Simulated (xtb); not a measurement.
xtb input (GFN2-xTB):

```bash
xtb mol.xyz --gfn 2 --sp --chrg 0 --uhf 1
```
mol.xyz:
```
7

C     -0.02065591    -0.69117402     0.00191644
C      0.00318902     0.79171158    -0.00228017
H      0.99466639    -1.11708979     0.00736434
H     -0.52510368    -1.08729619     0.88639995
H     -0.51775387    -1.09242584    -0.88441419
H      0.07265744     1.34947244     0.92131550
H      0.08033507     1.34411399    -0.92848321
```

Output:

```
-----------------------------------------------------------
     |                   =====================                   |
     |                           x T B                           |
     |                   =====================                   |
     |                         S. Grimme                         |
     |          Mulliken Center for Theoretical Chemistry        |
     |                    University of Bonn                     |
      -----------------------------------------------------------

   xtb is free software: you can redistribute it and/or modify it under
   the terms of the GNU Lesser General Public License as published by
   the Free Software Foundation, either version 3 of the License, or
   (at your option) any later version.

   xtb is distributed in the hope that it will be useful,
   but WITHOUT ANY WARRANTY; without even the implied warranty of
   MERCHANTABILITY or FITNESS FOR A PARTICULAR PURPOSE.  See the
   GNU Lesser General Public License for more details.

   Cite this work as:
   * C. Bannwarth, E. Caldeweyher, S. Ehlert, A. Hansen, P. Pracht,
     J. Seibert, S. Spicher, S. Grimme, WIREs Comput. Mol. Sci., 2020, 11,
     e01493. DOI: 10.1002/wcms.1493

   for GFN2-xTB:
   * C. Bannwarth, S. Ehlert and S. Grimme., J. Chem. Theory Comput., 2019,
     15, 1652-1671. DOI: 10.1021/acs.jctc.8b01176
   for GFN1-xTB:
   * S. Grimme, C. Bannwarth, P. Shushkov, J. Chem. Theory Comput., 2017,
     13, 1989-2009. DOI: 10.1021/acs.jctc.7b00118
   for GFN0-xTB:
   * P. Pracht, E. Caldeweyher, S. Ehlert, S. Grimme, ChemRxiv, 2019, preprint.
     DOI: 10.26434/chemrxiv.8326202.v1
   for GFN-FF:
   * S. Spicher and S. Grimme, Angew. Chem. Int. Ed., 2020, 59, 15665-15673.
     DOI: 10.1002/anie.202004239

   for ALPB and GBSA implicit solvation:
   * S. Ehlert, M. Stahn, S. Spicher, S. Grimme, J. Chem. Theory Comput.,
     2021, 17, 4250-4261. DOI: 10.1021/acs.jctc.1c00471

   for ddCOSMO and CPCM-X implicit solvation:
   * M. Stahn, S. Ehlert, S. Grimme, J. Phys. Chem. A,
     2023, XX, XXXX-XXXX. DOI: 10.1021/acs.jpca.3c04382

   for DFT-D4:
   * E. Caldeweyher, C. Bannwarth and S. Grimme, J. Chem. Phys., 2017,
     147, 034112. DOI: 10.1063/1.4993215
   * E. Caldeweyher, S. Ehlert, A. Hansen, H. Neugebauer, S. Spicher,
     C. Bannwarth and S. Grimme, J. Chem. Phys., 2019, 150, 154122.
     DOI: 10.1063/1.5090222
   * E. Caldeweyher, J.-M. Mewes, S. Ehlert and S. Grimme, Phys. Chem. Chem. Phys.
     2020, 22, 8499-8512. DOI: 10.1039/D0CP00502A

   for sTDA-xTB:
   * S. Grimme and C. Bannwarth, J. Chem. Phys., 2016, 145, 054103.
     DOI: 10.1063/1.4959605

   in the mass-spec context:
   * V. Asgeirsson, C. Bauer and S. Grimme, Chem. Sci., 2017, 8, 4879.
[...]
        10                          0.1780846               4.8459
        11                          0.2019896               5.4964
        12                          0.2700342               7.3480
        13                          0.3437150               9.3530
      -------------------------------------------------------------
                  HL-Gap            0.4164988 Eh           11.3335 eV
             Fermi-level           -0.2330238 Eh           -6.3409 eV

 SCC (total)                   0 d,  0 h,  0 min,  0.004 sec
 SCC setup                      ...        0 min,  0.000 sec (  2.927%)
 Dispersion                     ...        0 min,  0.000 sec (  1.154%)
 classical contributions        ...        0 min,  0.000 sec (  0.545%)
 integral evaluation            ...        0 min,  0.000 sec ( 10.687%)
 iterations                     ...        0 min,  0.002 sec ( 58.085%)
 molecular gradient             ...        0 min,  0.001 sec ( 22.469%)
 printout                       ...        0 min,  0.000 sec (  3.637%)

         :::::::::::::::::::::::::::::::::::::::::::::::::::::
         ::                     SUMMARY                     ::
         :::::::::::::::::::::::::::::::::::::::::::::::::::::
         :: total energy              -6.735016882745 Eh    ::
         :: gradient norm              0.010688422433 Eh/a0 ::
         :: HOMO-LUMO gap             11.333509128286 eV    ::
         ::.................................................::
         :: SCC energy                -6.837990464140 Eh    ::
         :: -> isotropic ES            0.002320581351 Eh    ::
         :: -> anisotropic ES          0.002838457169 Eh    ::
         :: -> anisotropic XC          0.006623989808 Eh    ::
         :: -> dispersion             -0.001711905573 Eh    ::
         :: repulsion energy           0.102973581395 Eh    ::
         :: add. restraining           0.000000000000 Eh    ::
         :: total charge              -0.000000000000 e     ::
         :::::::::::::::::::::::::::::::::::::::::::::::::::::

           -------------------------------------------------
          |                Property Printout                |
           -------------------------------------------------

    * Orbital Energies and Occupations

         #    Occupation            Energy/Eh            Energy/eV
      -------------------------------------------------------------
         1        2.0000           -0.6005804             -16.3426
         2        2.0000           -0.5515260             -15.0078
         3        2.0000           -0.4949603             -13.4686
         4        2.0000           -0.4792965             -13.0423
         5        2.0000           -0.4641288             -12.6296
         6        2.0000           -0.4358519             -11.8601
         7        1.0000           -0.3042474              -8.2790 (HOMO)
         8                          0.1122514               3.0545 (LUMO)
         9                          0.1617850               4.4024
        10                          0.1780846               4.8459
        11                          0.2019896               5.4964
        12                          0.2700342               7.3480
        13                          0.3437150               9.3530
      -------------------------------------------------------------
                  HL-Gap            0.4164988 Eh           11.3335 eV
             Fermi-level           -0.2330238 Eh           -6.3409 eV

     #   Z          covCN         q      C6AA      α(0)
     1   6 C        3.749    -0.089    22.269     6.730
Note: The following floating-point exceptions are signalling: IEEE_DENORMAL
normal termination of xtb
     2   6 C        2.829    -0.109    30.741     9.085
     3   1 H        0.923     0.052     2.290     2.366
     4   1 H        0.924     0.043     2.412     2.429
     5   1 H        0.924     0.043     2.412     2.429
     6   1 H        0.926     0.030     2.585     2.514
     7   1 H        0.926     0.030     2.585     2.514

 Mol. C6AA /au·bohr⁶  :        326.713011
 Mol. C8AA /au·bohr⁸  :       6777.282345
 Mol. α(0) /au        :         28.068583

Wiberg/Mayer (AO) data.
largest (>0.10) Wiberg bond orders for each atom

 ---------------------------------------------------------------------------
     #   Z sym  total        # sym  WBO       # sym  WBO       # sym  WBO
 ---------------------------------------------------------------------------
     1   6 C    3.997 --     2 C    1.113     5 H    0.974     4 H    0.974
                             3 H    0.932
     2   6 C    3.170 --     1 C    1.113     6 H    0.986     7 H    0.986
     3   1 H    0.994 --     1 C    0.932
     4   1 H    0.998 --     1 C    0.974
     5   1 H    0.998 --     1 C    0.974
     6   1 H    0.999 --     2 C    0.986
     7   1 H    0.999 --     2 C    0.986
 ---------------------------------------------------------------------------

Topologies differ in total number of bonds
Writing topology from bond orders to xtbtopo.mol

molecular dipole:
                 x           y           z       tot (Debye)
 q only:        0.026      -0.180       0.001
   full:        0.060      -0.209       0.001       0.552
molecular quadrupole (traceless):
                xx          xy          yy          xz          yz          zz
 q only:       -0.237      -0.027       0.244      -0.001      -0.001      -0.007
  q+dip:       -0.958       0.058       0.277      -0.007       0.001       0.682
   full:       -0.525       0.034       0.187      -0.004       0.001       0.338

           -------------------------------------------------
          | TOTAL ENERGY               -6.735016882745 Eh   |
          | GRADIENT NORM               0.010688422433 Eh/α |
          | HOMO-LUMO GAP              11.333509128286 eV   |
           -------------------------------------------------

------------------------------------------------------------------------
------------------------------------------------------------------------
 total:
 SCF:
```
